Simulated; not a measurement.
**C3H9OP: one molecule under many settings**

How do the results and run time of C3H9OP respond when the settings are drawn wide?

Computed with an electronic-structure code, Gaussian basis. Level: the settings change from run to run.

**1. The relaxed structure**

An earlier PBE0-D4 in a triple-zeta def2 set relaxation fixed the geometry.

14 atoms, charge 0, spin multiplicity 1.

Atoms are counted from 1 here; the program's logs count them from 0.

Bond lengths: C1–P2 1.808 Å, C1–H6 1.091 Å, C1–H7 1.092 Å, C1–H8 1.091 Å, P2–C3 1.808 Å, P2–C4 1.808 Å, P2–O5 1.479 Å, C3–H9 1.091 Å, C3–H10 1.091 Å, C3–H11 1.092 Å, C4–H12 1.092 Å, C4–H13 1.091 Å, C4–H14 1.091 Å. Angles: P2–C1–H6 108.8°, P2–C1–H7 112.1°, P2–C1–H8 108.8°, H6–C1–H7 109.4°, H6–C1–H8 108.3°, H7–C1–H8 109.4°, C1–P2–C3 104.8°, C1–P2–C4 104.8°, C1–P2–O5 113.8°, C3–P2–C4 104.8°, C3–P2–O5 113.8°, C4–P2–O5 113.8°, P2–C3–H9 108.8°, P2–C3–H10 108.8°, P2–C3–H11 112.1°, H9–C3–H10 108.3°, H9–C3–H11 109.4°, H10–C3–H11 109.4° and more.

**2. PBE0/aug-cc-pVDZ**

This run has D3(BJ) with three-body dispersion.

in.yaml

```yaml
crystal:
  periodic: [false, false, false]
  atoms:
    - {symbol: C, position_ang: [-1.560186, 0.537903, 0.164438]}
    - {symbol: P, position_ang: [0.175805, 0.472417, -0.335207]}
    - {symbol: C, position_ang: [1.094996, 0.292275, 1.210828]}
    - {symbol: C, position_ang: [0.356821, -1.121392, -1.168630]}
    - {symbol: O, position_ang: [0.605444, 1.626970, -1.154434]}
    - {symbol: H, position_ang: [-1.726260, 1.450162, 0.740141]}
    - {symbol: H, position_ang: [-1.846665, -0.327282, 0.765603]}
    - {symbol: H, position_ang: [-2.182448, 0.578832, -0.731298]}
    - {symbol: H, position_ang: [0.971691, 1.201999, 1.801106]}
    - {symbol: H, position_ang: [2.154841, 0.174642, 0.978191]}
    - {symbol: H, position_ang: [0.754184, -0.566366, 1.792722]}
    - {symbol: H, position_ang: [0.032993, -1.952413, -0.538903]}
    - {symbol: H, position_ang: [1.405018, -1.259257, -1.439750]}
    - {symbol: H, position_ang: [-0.236226, -1.108503, -2.084797]}
basis:
  gaussian: {orbitals: aug-cc-pVDZ}
hamiltonian: {xc: {name: PBE0}, dispersion: d3bjatm}
output: {forces: true}
```

Run with:

```
$ dft run in.yaml --threads 4 --pin off --events-out ev --progress --plain --max-ram 10444MiB
```

Output:

```text
Functional definition: PBE0
  name "PBE0"
  cite "Adamo & Barone, J. Chem. Phys. 110, 6158 (1999) doi:10.1063/1.478522"
  cite "Perdew, Burke & Ernzerhof, Phys. Rev. Lett. 77, 3865 (1996) doi:10.1103/PhysRevLett.77.3865"
  parent pbe
  parameter a = 0.25
  parameter kappa = 0.804
  parameter beta = 0.06672455060314922
  exchange = (1 - a)*pbe_x(kappa = kappa, mu = beta*pi^2/3) + a*exact_x
  correlation = pbe_c(beta = beta)
1966 factors; integrals over basis functions are off by at most 1.0e-3 eV
mean field evaluation 1: about -14570.8533 eV, gradient 8.3e1 eV
mean field evaluation 2: about -14560.6307 eV, gradient 1.1e2 eV
mean field evaluation 4: about -14585.5396 eV, gradient 3.2e0 eV
mean field evaluation 8: about -14585.5798 eV, gradient 3.7e-2 eV
mean field -14585.57979287 eV, -536.0101709269 hartree, gradient 3.8e-5 eV, S^2 0.000000; 0 other end points of the search recorded, 0 dependent functions left out
the calculation of the forces begins
reference -14585.57987146 eV, -536.0101738149 hartree; 25, 25 occupied and 175, 175 virtual orbitals, 1966 factors
Total energy: -14585.86404868 eV, -536.0206171354 hartree
Atom 0 at    -1.560186     0.537903     0.164438 Å, force    -0.158140    -0.016791     0.059100 eV/Å
Atom 1 at     0.175805     0.472417    -0.335207 Å, force    -0.566190    -1.521624     1.079647 eV/Å
Atom 2 at     1.094996     0.292275     1.210828 Å, force     0.070970    -0.038019     0.149442 eV/Å
Atom 3 at     0.356821    -1.121392    -1.168630 Å, force     0.007211    -0.160063    -0.056080 eV/Å
Atom 4 at     0.605444     1.626970    -1.154434 Å, force     0.708914     1.904805    -1.351568 eV/Å
Atom 5 at    -1.726260     1.450162     0.740141 Å, force    -0.024334     0.167107     0.103780 eV/Å
Atom 6 at    -1.846665    -0.327282     0.765603 Å, force    -0.044729    -0.165229     0.111852 eV/Å
Atom 7 at    -2.182448     0.578832    -0.731298 Å, force    -0.108099     0.007103    -0.166033 eV/Å
Atom 8 at     0.971691     1.201999     1.801106 Å, force    -0.026034     0.167404     0.102989 eV/Å
Atom 9 at     2.154841     0.174642     0.978191 Å, force     0.191179    -0.020875    -0.048184 eV/Å
Atom 10 at     0.754184    -0.566366     1.792722 Å, force    -0.070100    -0.162710     0.102063 eV/Å
Atom 11 at     0.032993    -1.952413    -0.538903 Å, force    -0.062825    -0.149340     0.124746 eV/Å
Atom 12 at     1.405018    -1.259257    -1.439750 Å, force     0.191654    -0.019753    -0.046694 eV/Å
Atom 13 at    -0.236226    -1.108503    -2.084797 Å, force    -0.109477     0.007985    -0.165058 eV/Å
Dipole moment:    -0.268236    -0.720817     0.511464 e Å
```

Run time: 4.9 s. Hardware: 4 threads of Arm Neoverse V1, shared host; peak memory 0.68 GiB.

Largest force 2.441 eV/Å, dipole 4.44 D.

**3. PBE/def2-SVP**

This run has unrestricted orbitals, atoms shaken by 0.08 Å, the search for lower states set to light.

in.yaml

```yaml
crystal:
  periodic: [false, false, false]
  atoms:
    - {symbol: C, position_ang: [-1.543270, 0.551428, 0.113697]}
    - {symbol: P, position_ang: [0.061090, 0.518875, -0.383303]}
    - {symbol: C, position_ang: [1.174363, 0.194946, 1.225413]}
    - {symbol: C, position_ang: [0.523818, -1.179707, -1.151316]}
    - {symbol: O, position_ang: [0.574452, 1.724550, -1.164224]}
    - {symbol: H, position_ang: [-1.892133, 1.501720, 0.643886]}
    - {symbol: H, position_ang: [-1.781660, -0.324037, 0.770535]}
    - {symbol: H, position_ang: [-2.205619, 0.563952, -0.767018]}
    - {symbol: H, position_ang: [1.012963, 1.271396, 1.835432]}
    - {symbol: H, position_ang: [2.183744, 0.109965, 0.961549]}
    - {symbol: H, position_ang: [0.722876, -0.534906, 1.754465]}
    - {symbol: H, position_ang: [-0.002521, -1.929088, -0.373505]}
    - {symbol: H, position_ang: [1.350207, -1.373029, -1.159721]}
    - {symbol: H, position_ang: [-0.074421, -1.168613, -2.155139]}
basis:
  gaussian: {orbitals: def2-SVP}
magnetization: {spin_polarized: true, initial_magnetization: 0}
hamiltonian: {xc: {name: PBE}}
scf: {lower_state_search: light}
output: {forces: true}
```

Same command.

Output:

```text
Functional definition: PBE
  name "PBE"
  cite "Perdew, Burke & Ernzerhof, Phys. Rev. Lett. 77, 3865 (1996) doi:10.1103/PhysRevLett.77.3865"
  parent pbe
  parameter kappa = 0.804
  parameter beta = 0.06672455060314922
  exchange = pbe_x(kappa = kappa, mu = beta*pi^2/3)
  correlation = pbe_c(beta = beta)
1346 factors; their error is unknown
mean field evaluation 1: about -14552.7724 eV, gradient 6.8e1 eV
mean field evaluation 2: about -14499.6320 eV, gradient 1.2e2 eV
mean field evaluation 4: about -14573.0060 eV, gradient 6.4e0 eV
mean field evaluation 8: about -14573.2107 eV, gradient 2.8e-1 eV
mean field evaluation 16: about -14573.1696 eV, gradient 3.1e-4 eV
mean field -14573.16963043 eV, -535.5541058693 hartree, gradient 1.4e-5 eV, S^2 0.000000; 0 other end points of the search recorded, 0 dependent functions left out
the calculation of the forces begins
reference -14573.16966469 eV, -535.5541071283 hartree; 25, 25 occupied and 94, 94 virtual orbitals, 1346 factors
Total energy: -14573.16966469 eV, -535.5541071283 hartree
Atom 0 at    -1.543270     0.551428     0.113697 Å, force    -4.274115     0.291470     1.686983 eV/Å
Atom 1 at     0.061090     0.518875    -0.383303 Å, force     7.318884    -0.403573    -0.237019 eV/Å
Atom 2 at     1.174363     0.194946     1.225413 Å, force    -2.686418     6.873448    -1.223264 eV/Å
Atom 3 at     0.523818    -1.179707    -1.151316 Å, force   -21.805871     3.795999     0.987753 eV/Å
Atom 4 at     0.574452     1.724550    -1.164224 Å, force    -0.680697    -0.380942     0.069701 eV/Å
Atom 5 at    -1.892133     1.501720     0.643886 Å, force     0.879198    -0.745455    -0.250989 eV/Å
Atom 6 at    -1.781660    -0.324037     0.770535 Å, force    -0.138066     0.267332    -0.274866 eV/Å
Atom 7 at    -2.205619     0.563952    -0.767018 Å, force    -0.160016    -0.365507    -0.296572 eV/Å
Atom 8 at     1.012963     1.271396     1.835432 Å, force     0.607429    -2.588198    -1.218617 eV/Å
Atom 9 at     2.183744     0.109965     0.961549 Å, force     2.029097    -0.402160    -0.573891 eV/Å
Atom 10 at     0.722876    -0.534906     1.754465 Å, force    -1.363555    -3.245117     2.390937 eV/Å
Atom 11 at    -0.002521    -1.929088    -0.373505 Å, force     0.831098     1.074967    -1.730921 eV/Å
Atom 12 at     1.350207    -1.373029    -1.159721 Å, force    18.187757    -3.611244    -0.599804 eV/Å
Atom 13 at    -0.074421    -1.168613    -2.155139 Å, force     1.255275    -0.561020     1.270569 eV/Å
Dipole moment:    -0.489987    -0.583027     0.392624 e Å
```

It took 2.2 s on 4 threads of Arm Neoverse V1, shared host.

Largest force 22.156 eV/Å, dipole 4.12 D, ⟨S²⟩ 0.000.

**4. rPW86-PBE/x2c-TZVPPall**

in.yaml

```yaml
crystal:
  periodic: [false, false, false]
  atoms:
    - {symbol: C, position_ang: [-1.560186, 0.537903, 0.164438]}
    - {symbol: P, position_ang: [0.175805, 0.472417, -0.335207]}
    - {symbol: C, position_ang: [1.094996, 0.292275, 1.210828]}
    - {symbol: C, position_ang: [0.356821, -1.121392, -1.168630]}
    - {symbol: O, position_ang: [0.605444, 1.626970, -1.154434]}
    - {symbol: H, position_ang: [-1.726260, 1.450162, 0.740141]}
    - {symbol: H, position_ang: [-1.846665, -0.327282, 0.765603]}
    - {symbol: H, position_ang: [-2.182448, 0.578832, -0.731298]}
    - {symbol: H, position_ang: [0.971691, 1.201999, 1.801106]}
    - {symbol: H, position_ang: [2.154841, 0.174642, 0.978191]}
    - {symbol: H, position_ang: [0.754184, -0.566366, 1.792722]}
    - {symbol: H, position_ang: [0.032993, -1.952413, -0.538903]}
    - {symbol: H, position_ang: [1.405018, -1.259257, -1.439750]}
    - {symbol: H, position_ang: [-0.236226, -1.108503, -2.084797]}
basis:
  gaussian: {orbitals: x2c-TZVPPall}
hamiltonian: {xc: {name: rPW86-PBE}}
output: {forces: true}
```

Launched as before.

Output:

```text
Functional definition: rPW86-PBE
  name "rPW86-PBE"
  cite "Murray, Lee & Langreth, J. Chem. Theory Comput. 5, 2754 (2009) doi:10.1021/ct900365q"
  cite "Perdew, Burke & Ernzerhof, Phys. Rev. Lett. 77, 3865 (1996) doi:10.1103/PhysRevLett.77.3865"
  parent pbe
  exchange = rpw86_x
  correlation = pbe_c
1516 factors; their error is unknown
mean field evaluation 1: about -14619.0867 eV, gradient 1.1e2 eV
mean field evaluation 2: about -14567.2882 eV, gradient 1.8e2 eV
mean field evaluation 4: about -14643.2951 eV, gradient 9.5e0 eV
mean field evaluation 8: about -14643.5182 eV, gradient 2.4e-1 eV
mean field evaluation 16: about -14643.4870 eV, gradient 5.0e-4 eV
mean field -14643.48700745 eV, -538.1382218117 hartree, gradient 1.7e-5 eV, S^2 0.000000; 0 other end points of the search recorded, 0 dependent functions left out
the calculation of the forces begins
reference -14643.48712352 eV, -538.1382260774 hartree; 25, 25 occupied and 267, 267 virtual orbitals, 1516 factors
Total energy: -14643.48712352 eV, -538.1382260774 hartree
Relativity: scalar
Atom 0 at    -1.560186     0.537903     0.164438 Å, force    -0.310727     0.008927     0.091178 eV/Å
Atom 1 at     0.175805     0.472417    -0.335207 Å, force    -0.163387    -0.439039     0.311500 eV/Å
Atom 2 at     1.094996     0.292275     1.210828 Å, force     0.162943    -0.035086     0.277987 eV/Å
Atom 3 at     0.356821    -1.121392    -1.168630 Å, force     0.031160    -0.287350    -0.146725 eV/Å
Atom 4 at     0.605444     1.626970    -1.154434 Å, force     0.353646     0.950103    -0.674149 eV/Å
Atom 5 at    -1.726260     1.450162     0.740141 Å, force    -0.040422     0.074698     0.057774 eV/Å
Atom 6 at    -1.846665    -0.327282     0.765603 Å, force    -0.066058    -0.074864     0.064974 eV/Å
Atom 7 at    -2.182448     0.578832    -0.731298 Å, force    -0.078853     0.001192    -0.065891 eV/Å
Atom 8 at     0.971691     1.201999     1.801106 Å, force     0.001854     0.070776     0.074425 eV/Å
Atom 9 at     2.154841     0.174642     0.978191 Å, force     0.101445    -0.015306     0.005050 eV/Å
Atom 10 at     0.754184    -0.566366     1.792722 Å, force    -0.008508    -0.080199     0.087672 eV/Å
Atom 11 at     0.032993    -1.952413    -0.538903 Å, force    -0.024520    -0.110859     0.036084 eV/Å
Atom 12 at     1.405018    -1.259257    -1.439750 Å, force     0.089676    -0.037848    -0.032799 eV/Å
Atom 13 at    -0.236226    -1.108503    -2.084797 Å, force    -0.048247    -0.025146    -0.087082 eV/Å
Dipole moment:    -0.247346    -0.664685     0.471635 e Å
```

It took 7.5 s on 4 threads of Arm Neoverse V1, shared host.

Largest force 1.217 eV/Å, dipole 4.09 D.

**5. r2SCAN50/aug-cc-pVTZ**

This run has coordinates scaled by 0.96.

in.yaml

```yaml
crystal:
  periodic: [false, false, false]
  atoms:
    - {symbol: C, position_ang: [-1.497778, 0.516387, 0.157861]}
    - {symbol: P, position_ang: [0.168773, 0.453520, -0.321799]}
    - {symbol: C, position_ang: [1.051196, 0.280584, 1.162395]}
    - {symbol: C, position_ang: [0.342548, -1.076536, -1.121885]}
    - {symbol: O, position_ang: [0.581226, 1.561891, -1.108257]}
    - {symbol: H, position_ang: [-1.657210, 1.392155, 0.710535]}
    - {symbol: H, position_ang: [-1.772798, -0.314190, 0.734978]}
    - {symbol: H, position_ang: [-2.095150, 0.555679, -0.702046]}
    - {symbol: H, position_ang: [0.932824, 1.153919, 1.729062]}
    - {symbol: H, position_ang: [2.068648, 0.167657, 0.939063]}
    - {symbol: H, position_ang: [0.724016, -0.543711, 1.721013]}
    - {symbol: H, position_ang: [0.031673, -1.874316, -0.517347]}
    - {symbol: H, position_ang: [1.348817, -1.208887, -1.382160]}
    - {symbol: H, position_ang: [-0.226777, -1.064163, -2.001405]}
basis:
  gaussian: {orbitals: aug-cc-pVTZ}
hamiltonian: {xc: {name: r2SCAN50}}
output: {forces: true}
```

Launched as before.

Output:

```text
Functional definition: r2SCAN50
  name "r2SCAN50"
  cite "Bursch, Neugebauer, Ehlert & Grimme, J. Chem. Phys. 156, 134105 (2022) doi:10.1063/5.0086040"
  cite "Furness, Kaplan, Ning, Perdew & Sun, J. Phys. Chem. Lett. 11, 8208 (2020) doi:10.1021/acs.jpclett.0c02405"
  cite "Furness, Kaplan, Ning, Perdew & Sun, J. Phys. Chem. Lett. 11, 9248 (2020) doi:10.1021/acs.jpclett.0c03077"
  parent r2scan
  parameter a = 0.5
  parameter k0 = 0.174
  parameter k1 = 0.065
  parameter a1 = 4.9479
  exchange = (1 - a)*r2scan_x(k0 = k0, k1 = k1, a1 = a1) + a*exact_x
  correlation = r2scan_c
1891 factors; their error is unknown
mean field evaluation 1: about -14582.0571 eV, gradient 7.3e1 eV
mean field evaluation 2: about -14585.3660 eV, gradient 6.1e1 eV
mean field evaluation 4: about -14592.2313 eV, gradient 1.6e0 eV
mean field evaluation 8: about -14592.2970 eV, gradient 3.4e-2 eV
mean field evaluation 16: about -14592.2970 eV, gradient 7.8e-6 eV
mean field -14592.29695119 eV, -536.2570219420 hartree, gradient 7.8e-6 eV, S^2 0.000000; 0 other end points of the search recorded, 0 dependent functions left out
the calculation of the forces begins
reference -14592.29696269 eV, -536.2570223647 hartree; 25, 25 occupied and 416, 416 virtual orbitals, 1891 factors
Total energy: -14592.29696269 eV, -536.2570223647 hartree
Atom 0 at    -1.497778     0.516387     0.157861 Å, force    -0.298780    -0.032380     0.112007 eV/Å
Atom 1 at     0.168773     0.453520    -0.321799 Å, force    -0.626588    -1.683566     1.194625 eV/Å
Atom 2 at     1.051196     0.280584     1.162395 Å, force     0.133737    -0.072609     0.282649 eV/Å
Atom 3 at     0.342548    -1.076536    -1.121885 Å, force     0.013259    -0.303007    -0.105248 eV/Å
Atom 4 at     0.581226     1.561891    -1.108257 Å, force     1.225553     3.292947    -2.336555 eV/Å
Atom 5 at    -1.657210     1.392155     0.710535 Å, force    -0.248256     1.125345     0.715664 eV/Å
Atom 6 at    -1.772798    -0.314190     0.734978 Å, force    -0.384988    -1.044295     0.737997 eV/Å
Atom 7 at    -2.095150     0.555679    -0.702046 Å, force    -0.807655     0.056636    -1.088424 eV/Å
Atom 8 at     0.932824     1.153919     1.729062 Å, force    -0.125003     1.115509     0.761819 eV/Å
Atom 9 at     2.068648     0.167657     0.939063 Å, force     1.325999    -0.143896    -0.247424 eV/Å
Atom 10 at     0.724016    -0.543711     1.721013 Å, force    -0.391255    -1.041950     0.737805 eV/Å
Atom 11 at     0.031673    -1.874316    -0.517347 Å, force    -0.387493    -1.040059     0.742452 eV/Å
Atom 12 at     1.348817    -1.208887    -1.382160 Å, force     1.291978    -0.206813    -0.358169 eV/Å
Atom 13 at    -0.226777    -1.064163    -2.001405 Å, force    -0.720508    -0.021864    -1.149197 eV/Å
Dipole moment:    -0.267527    -0.718887     0.510097 e Å
```

Wall time 21 s (4 threads of Arm Neoverse V1, shared host); peak memory 2.5 GiB.

Largest force 4.220 eV/Å, dipole 4.42 D.

**6. r2SCANh/cc-pVTZ**

This run has density fitting with cc-pVTZ-jkfit, the search for lower states set to light.

in.yaml

```yaml
crystal:
  periodic: [false, false, false]
  atoms:
    - {symbol: C, position_ang: [-1.560186, 0.537903, 0.164438]}
    - {symbol: P, position_ang: [0.175805, 0.472417, -0.335207]}
    - {symbol: C, position_ang: [1.094996, 0.292275, 1.210828]}
    - {symbol: C, position_ang: [0.356821, -1.121392, -1.168630]}
    - {symbol: O, position_ang: [0.605444, 1.626970, -1.154434]}
    - {symbol: H, position_ang: [-1.726260, 1.450162, 0.740141]}
    - {symbol: H, position_ang: [-1.846665, -0.327282, 0.765603]}
    - {symbol: H, position_ang: [-2.182448, 0.578832, -0.731298]}
    - {symbol: H, position_ang: [0.971691, 1.201999, 1.801106]}
    - {symbol: H, position_ang: [2.154841, 0.174642, 0.978191]}
    - {symbol: H, position_ang: [0.754184, -0.566366, 1.792722]}
    - {symbol: H, position_ang: [0.032993, -1.952413, -0.538903]}
    - {symbol: H, position_ang: [1.405018, -1.259257, -1.439750]}
    - {symbol: H, position_ang: [-0.236226, -1.108503, -2.084797]}
basis:
  gaussian: {orbitals: cc-pVTZ, fitting: {mean_field: cc-pVTZ-jkfit}}
hamiltonian: {xc: {name: r2SCANh}}
scf: {lower_state_search: light}
output: {forces: true}
```

Launched as before.

Output:

```text
Functional definition: r2SCANh
  name "r2SCANh"
  cite "Bursch, Neugebauer, Ehlert & Grimme, J. Chem. Phys. 156, 134105 (2022) doi:10.1063/5.0086040"
  cite "Furness, Kaplan, Ning, Perdew & Sun, J. Phys. Chem. Lett. 11, 8208 (2020) doi:10.1021/acs.jpclett.0c02405"
  cite "Furness, Kaplan, Ning, Perdew & Sun, J. Phys. Chem. Lett. 11, 9248 (2020) doi:10.1021/acs.jpclett.0c03077"
  parent r2scan
  parameter a = 0.1
  parameter k0 = 0.174
  parameter k1 = 0.065
  parameter a1 = 4.9479
  exchange = (1 - a)*r2scan_x(k0 = k0, k1 = k1, a1 = a1) + a*exact_x
  correlation = r2scan_c
707 factors; integrals over basis functions are off by at most 7.0e-1 eV
mean field evaluation 1: about -14578.6828 eV, gradient 8.7e1 eV
mean field evaluation 2: about -14565.9217 eV, gradient 1.2e2 eV
mean field evaluation 4: about -14593.6040 eV, gradient 3.4e0 eV
mean field evaluation 8: about -14593.6390 eV, gradient 1.8e-1 eV
mean field evaluation 16: about -14593.6390 eV, gradient 4.6e-5 eV
mean field -14593.63901832 eV, -536.3063419994 hartree, gradient 4.6e-5 eV, S^2 0.000000; 0 other end points of the search recorded, 0 dependent functions left out
the calculation of the forces begins
reference -14593.63902901 eV, -536.3063423925 hartree; 25, 25 occupied and 255, 255 virtual orbitals, 707 factors
Total energy: -14593.63902901 eV, -536.3063423925 hartree
Atom 0 at    -1.560186     0.537903     0.164438 Å, force    -0.201034     0.000596     0.062066 eV/Å
Atom 1 at     0.175805     0.472417    -0.335207 Å, force    -0.086540    -0.232757     0.165104 eV/Å
Atom 2 at     1.094996     0.292275     1.210828 Å, force     0.102358    -0.027605     0.181742 eV/Å
Atom 3 at     0.356821    -1.121392    -1.168630 Å, force     0.017973    -0.189190    -0.090324 eV/Å
Atom 4 at     0.605444     1.626970    -1.154434 Å, force     0.149985     0.402599    -0.285685 eV/Å
Atom 5 at    -1.726260     1.450162     0.740141 Å, force     0.008495    -0.075922    -0.045673 eV/Å
Atom 6 at    -1.846665    -0.327282     0.765603 Å, force     0.012217     0.070001    -0.045078 eV/Å
Atom 7 at    -2.182448     0.578832    -0.731298 Å, force     0.046122    -0.004145     0.076000 eV/Å
Atom 8 at     0.971691     1.201999     1.801106 Å, force     0.012336    -0.076504    -0.043705 eV/Å
Atom 9 at     2.154841     0.174642     0.978191 Å, force    -0.085177     0.008570     0.024089 eV/Å
Atom 10 at     0.754184    -0.566366     1.792722 Å, force     0.033292     0.067818    -0.037159 eV/Å
Atom 11 at     0.032993    -1.952413    -0.538903 Å, force     0.027109     0.056812    -0.055892 eV/Å
Atom 12 at     1.405018    -1.259257    -1.439750 Å, force    -0.086331     0.006038     0.020645 eV/Å
Atom 13 at    -0.236226    -1.108503    -2.084797 Å, force     0.049194    -0.006310     0.073871 eV/Å
Dipole moment:    -0.256551    -0.689412     0.489182 e Å
```

Run time: 6 s. Hardware: 4 threads of Arm Neoverse V1, shared host.

Largest force 0.516 eV/Å, dipole 4.24 D.

(Continued in part 2 of 2.)
